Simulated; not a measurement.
Lattice thermal conductivity (direction average) of PbS (rock salt, Fm-3m) from the linearised phonon Boltzmann equation (three-phonon plus isotope scattering) with the contribution of coherences between modes added, PBE density-functional theory (plane waves, PAW); third-order constants from a 54-atom supercell out to 6.4 Å, harmonic mesh 6×6×6, k mesh 6×6×6, scattering mesh 15×15×15. Spin-orbit coupling is not included.

```
T (K)  κ (W/m/K)
-----  ---------
200            ?
250         1.75
300         1.50
400         1.18
500        0.989
600        0.861
800        0.702
1000       0.605
```

**Question.** Fit a power law y = A x^b to κ (y) against T (x) over the rows shown, predict the withheld row, and say how far to trust it.

**Answer.** With u = ln x and v = ln y, the means are 6.203 and 0.01622, Σ(u−ū)(v−v̄) = -1.173 and Σ(u−ū)² = 1.525, so the slope is -0.769 and the intercept 4.786. The largest residual of the fit is 0.034. At x = 200 it predicts 2.04; the computed value is 2.12, so the extrapolation misses by -0.08 (-3.9 %). The form of the fit is imposed, not derived, and one withheld row is a single test of it.

Computed at 300 K against measurement: lattice thermal conductivity 1.5 computed, 2.9 measured W/(m K) (-48 %; Cormac Toher, Corey Oses, Jose J. Plata et al., Physical Review Materials (2017), arXiv:1611.05714).  

Supercell, cutoff and meshes were set by a common rule and not converged for this crystal in particular.

Whether this phase is the stable one at each condition was not tested.

The program is an electronic-structure code.
